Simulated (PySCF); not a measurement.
**CH2O (SMILES [CH2][O]) at 6 levels**

We compute a comparison of 6 runs (U-r2SCAN/STO-3G, UPBE/STO-3G, UMP2/STO-3G, UCCSDT/STO-3G, UCISD/STO-3G, UCCSD(T)/STO-3G) of CH2O. 

Program for the calculation: PySCF 2.14.0.

9 further runs of the same task are left out: 9 set aside as unsound or not needed.

**What is known from experiment.**

Formaldehyde is a planar molecule in its electronic ground state, X̃ ¹A₁. The ground-state rotational constants from earlier work, based on microwave frequencies and combination differences, are A″ = 281970.572 ± 0.024 MHz, B″ = 38836.0455 ± 0.0013 MHz and C″ = 34002.2034 ± 0.0012 MHz, as quoted in [1]. A fit to the Doppler-limited ultraviolet 2₀¹4₀³ band of the vapour at 293 K and 50 Pa gives 281970.85 ± 0.27, 38836.53 ± 0.27 and 34002.67 ± 0.16 MHz [1]. The two sets differ by less than 0.5 MHz, though for C″ this is about three times the fit uncertainty; the earlier set is the more precise. All these constants include zero-point motion. Those of the equilibrium structure are higher, by roughly 1 % for A and less for B and C.

The near-ultraviolet absorption leads to the Ã ¹A₂ state, which is pyramidal at equilibrium. Laser absorption at 293 K places the origin of the 2₀¹4₀³ band at 30340.08 cm⁻¹ and that of the 2₀²4₀¹ band at 919120592 ± 48 MHz, where the uncertainty is that of the fit only and the absolute accuracy is about 600 MHz [1]. Both upper levels carry quanta of C=O stretching and out-of-plane bending, so neither origin is a vertical or a 0–0 excitation energy. The upper-state constants A′, B′ and C′ are 246402.8 ± 4.0, 33158.0 ± 1.9 and 30268.8 ± 2.3 MHz for the level 2¹4³, and 259111.6 ± 4.3, 32952.3 ± 3.3 and 29764.4 ± 3.9 MHz for 2²4¹ [1]. Data at the high-wavenumber end were excluded from the 2₀¹4₀³ fit because line positions there were strongly perturbed [1].

Dual-comb spectroscopy of the vapour, at a resolution of 50 GHz, identified individual rovibronic transitions at 873.8, 874.6 and 875.4 THz (each ± 0.1 THz) in the 4₀³ band, and at 884.5 ± 0.2, 885.3 ± 0.2 and 886.2 ± 0.1 THz in the 2₀¹4₀¹ band [2]. These are not band maxima.

Photoionization of the gas, made by pyrolysis of paraformaldehyde, gives an appearance energy of 10.88 ± 0.04 eV for H₂CO⁺, from a linear extrapolation at threshold [3]. The source finds it in excellent agreement with the literature ionization energy [3].

The vibrational frequencies come from molecules in cold solids. In an argon matrix at 11 K, formaldehyde from irradiated methanol ice has its C=O stretch at 1742.1 cm⁻¹ and its CH₂ scissoring mode at 1499.1 cm⁻¹ [5]. Formaldehyde ice at 15 K absorbs near 1727 cm⁻¹ and at 1499 and 1253 cm⁻¹ [4]; the last band is probably the CH₂ rock. Formaldehyde formed from OCS and hydrogen atoms on amorphous water ice at 10 K has bands at 1720 and 1500 cm⁻¹ [6]. The C=O stretch is thus 15 to 22 cm⁻¹ lower in the ices than in argon, presumably through stronger intermolecular interactions, while the scissoring mode hardly moves. For the C=O stretch, the argon value is the closest of these to the free molecule. Harmonic frequencies for both modes lie higher than the observed fundamentals, by roughly 30 cm⁻¹, because of anharmonicity.

Sources

[1] "Spectroscopy of formaldehyde in the 30140-30790cm^-1 range" (2008, arXiv:0804.0207)
[2] "Broadband near-ultraviolet dual comb spectroscopy" (2023, arXiv:2312.07038)
[3] "Experimental Characterization of the Isomer-Selective Generation of the Astrochemically Relevant Hydroxymethylene Radical Cation (HCOH•+/DCOH•+)" (2024, doi:10.1021/acs.jpclett.4c02374)
[4] "H-atom addition and abstraction reactions in mixed CO, H2CO and CH3OH ices: an extended view on complex organic molecule formation" (2016, arXiv:1606.01049)
[5] "VIZSLA -- Versatile Ice Zigzag Sublimation Setup for Laboratory Astrochemistry" (2021, arXiv:2107.00445)
[6] "Successive H-atom addition to solid OCS on compact amorphous solid water" (2021, arXiv:2109.02296)

This is context; the session makes no direct comparison.

## (1) The system as given

CH2O: 4 atoms, total charge 0, spin state triplet. As SMILES, `[CH2][O]`. The C1–H3 distance was set to 1.654 Å, away from the relaxed value. At this shape a bond of the SMILES string is far longer than usual.

Bond lengths: C1–O2 1.274 Å, C1–H4 1.103 Å. Angles: O2–C1–H4 116.8°. A long bond or contact: C1–H3 1.654 Å.

## (2) The energy at U-r2SCAN/STO-3G (run 1)

The input, input.py:

```python
from pyscf import gto, dft

mol = gto.M(
    atom='''
C      1.051266    -0.487642    -0.358294
O      2.785241     0.847412     0.646455
H     -1.798981     0.788356    -0.510736
H      0.812631    -2.424082     0.375014
''',
    verbose=4,
    charge=0,
    basis='sto-3g',
    unit='bohr',
    max_memory=1860,
    spin=2,
)

mf = dft.UKS(mol)
mf.xc = 'r2scan'
mf.conv_tol = 1e-10
mf.grids.level = 5
mf.kernel()
if not mf.converged:
    mf = mf.newton().run(mf.mo_coeff, mf.mo_occ)

e_final = mf.e_tot
print('E = %.10f Eh' % e_final)
```

Command:

```bash
OMP_NUM_THREADS=1 python input.py
```

The log of the run:

```text
PySCF version 2.14.0

[... 62 lines left out ...]
[... the frontier-level lines of each cycle are left out ...]
[... 17 lines left out ...]
[... 17 lines left out ...]
[... 17 lines left out ...]
[... 1 line left out ...]
cycle= 11 E= -112.753176204295  delta_E= -7.89e-10  |g|= 2.34e-06  |ddm|= 0.000123


cycle= 12 E= -112.753176204304  delta_E= -8.47e-12  |g|= 3.78e-07  |ddm|= 1.13e-05


Extra cycle  E= -112.753176204304  delta_E= 5.68e-14  |g|= 6.76e-07  |ddm|= 1.6e-06
converged SCF energy = -112.753176204304  <S^2> = 2.0317875  2S+1 = 3.0211174
E = -112.7531762043 Eh
```

Run time: 4.5 s. Hardware: 1 thread of Arm Neoverse V1, shared host; peak memory 0.19 GiB.

## (3) A single-point energy at UPBE/STO-3G (run 2)

The input, job.py:

```python
from pyscf import gto, dft

mol = gto.M(
    atom=[
    ('C', (0.556306, -0.258049, -0.189601)),
    ('O', (1.473886, 0.448431, 0.342089)),
    ('H', (-0.951980, 0.417180, -0.270270)),
    ('H', (0.430026, -1.282769, 0.198449)),
],
    basis='sto-3g',
    charge=0,
    max_memory=1860,
    verbose=4,
    spin=2,
)

calc0 = dft.UKS(mol, xc='pbe')
calc0.grids.level = 5
calc0.conv_tol = 1e-10
calc0.kernel()
if not calc0.converged:
    calc0 = calc0.newton().run(calc0.mo_coeff, calc0.mo_occ)

etot = calc0.e_tot
print('E = %.10f Eh' % etot)
```

Command:

```bash
OMP_NUM_THREADS=1 python job.py
```

The log of the run:

```text
PySCF version 2.14.0

[... 56 lines left out ...]
[... the frontier-level lines of each cycle are left out ...]
[... 17 lines left out ...]
[... 17 lines left out ...]
[... 17 lines left out ...]
[... 1 line left out ...]
cycle= 10 E= -112.668566324423  delta_E= -2.92e-09  |g|= 5.23e-06  |ddm|= 0.000162


cycle= 11 E= -112.668566324472  delta_E= -4.86e-11  |g|= 1.5e-06  |ddm|= 2.23e-05


Extra cycle  E= -112.668566324469  delta_E= 2.79e-12  |g|= 3.1e-06  |ddm|= 6.72e-06
converged SCF energy = -112.668566324469  <S^2> = 2.0127627  2S+1 = 3.0084965
E = -112.6685663245 Eh
```

Wall time 2.7 s (1 thread of Arm Neoverse V1, shared host); peak memory 0.18 GiB.

Run 3 isn't shown in full; the table further down has it.

## (4) A single-point energy at UCCSDT/STO-3G (run 4)

The input, input.py:

```python
from pyscf import gto, cc

mol = gto.Mole()
mol.atom = '''
C        0.556306      -0.258049      -0.189601
O        1.473886       0.448431       0.342089
H       -0.951980       0.417180      -0.270270
H        0.430026      -1.282769       0.198449
'''
mol.charge = 0
mol.max_memory = 1860
mol.spin = 2
mol.basis = 'sto-3g'
mol.verbose = 3
mol.build()

hf = mol.UHF()
hf.conv_tol = 1e-10
hf.kernel()
if not hf.converged:
    hf = hf.newton().run(hf.mo_coeff, hf.mo_occ)

mycc = cc.CCSDT(hf, frozen=2)
mycc.kernel()
e_final = mycc.e_tot
print('E(%s) = %.9f' % ('CCSDT', e_final))
```

Command:

```bash
OMP_NUM_THREADS=1 python input.py
```

The log of the run:

```text
WARN: HOMO 0.0339433624637674 >= LUMO -0.201485131947694

converged SCF energy = -112.208600915708  <S^2> = 2.2016293  2S+1 = 3.1315359
_make_eris_incore_UCCSDT

WARN: A large `blksize_v_aaa` is being used, which may cause large memory consumption
      for storing contraction intermediates. If memory is sufficient, consider using
      `pyscf.cc.uccsdt_highm.UCCSDT` instead.

WARN: A large `blksize_v_aab` is being used, which may cause large memory consumption
      for storing contraction intermediates. If memory is sufficient, consider using
      `pyscf.cc.uccsdt_highm.UCCSDT` instead.

UCCSDT converged
E(UCCSDT) = -112.3279587941205   E_corr = -0.1193578784123636
E_corr(same-spin) = -0.0218117273809608
E_corr(oppo-spin) = -0.0975461510314028
E(CCSDT) = -112.327958794
```

It took 1.6 s on 1 thread of Arm Neoverse V1, shared host; peak memory 0.12 GiB.

Run 5 isn't shown in full; the table further down has it.

## (5) A single-point energy at UCCSD(T)/STO-3G (run 6)

The input, run.py:

```python
from pyscf import gto, scf, cc

mol = gto.M(
    atom='''
C      0.556306    -0.258049    -0.189601
O      1.473886     0.448431     0.342089
H     -0.951980     0.417180    -0.270270
H      0.430026    -1.282769     0.198449
''',
    basis='sto-3g',
    max_memory=1860,
    charge=0,
    spin=2,
    verbose=4,
)

mf = scf.UHF(mol)
mf.conv_tol = 1e-10
mf.kernel()
if not mf.converged:
    mf = mf.newton().run(mf.mo_coeff, mf.mo_occ)

mycc = cc.CCSD(mf, frozen=2)
mycc.kernel()
e_t = mycc.ccsd_t()
e_tot = mycc.e_tot + e_t
print(f'total energy: {e_tot:.8f} hartree')
```

Command:

```bash
OMP_NUM_THREADS=1 python run.py
```

The log of the run:

```text
PySCF version 2.14.0

[... 39 lines left out ...]
WARN: HOMO 0.0339433624637674 >= LUMO -0.201485131947694
[... 74 lines left out ...]
converged SCF energy = -112.208600915708  <S^2> = 2.2016293  2S+1 = 3.1315359
[... 12 lines left out ...]
Init t2, MP2 energy = -0.0687521237102743
[... 22 lines left out ...]
UCCSD converged
[... 2 lines left out ...]
total energy: -112.32644681 hartree
```

Wall time 0.82 s (1 thread of Arm Neoverse V1, shared host); peak memory 0.1 GiB.

## (6) The series

```csv
run,level,integration grid,frozen core orbitals,energy (Eh),dipole moment (D) of the reference,HOMO energy (eV),⟨S²⟩,wall time
1,U-r2SCAN/STO-3G,5,–,-112.753176,1.01,-1.32,2.032,4.5 s
2,UPBE/STO-3G,5,–,-112.668566,0.99,-0.73,2.013,2.7 s
3,UMP2/STO-3G,–,2,-112.277353,0.92,-7.52,2.202,0.76 s
4,UCCSDT/STO-3G,–,2,-112.327959,0.92,-7.52,2.202,1.6 s
5,UCISD/STO-3G,–,2,-112.316372,0.92,-7.52,2.202,0.84 s
6,UCCSD(T)/STO-3G,–,2,-112.326447,0.92,-7.52,2.202,0.82 s
```

## (7) What came out

| quantity | value |
| --- | --- |
| run 6: total energy | -112.32645 Eh |
| run 6: dipole moment (Hartree–Fock density) | 0.92 D |
| run 6: HOMO energy (Hartree–Fock orbitals) (highest over α and β) | -7.52 eV |
| run 6: LUMO energy (Hartree–Fock orbitals) (lowest over α and β) | 6.53 eV |
| run 6: correlation energy (2 core orbitals frozen) | -117.8 mEh |
| run 6: (T) correction | -2.81 mEh |
| run 6: ⟨S²⟩ of the reference determinant | 2.202 |
| run 6: T1 diagnostic | 0.049 |

In words: Totals of different functionals can't be ranked against each other. In runs 1, 2, 3, 4, 5, 6 the basis is minimal, so the values are rough. Spin contamination of the reference: run 3 ⟨S²⟩ = 2.20, run 4 ⟨S²⟩ = 2.20, run 5 ⟨S²⟩ = 2.20, run 6 ⟨S²⟩ = 2.20. All runs together took 11 s, the longest 4.5 s.
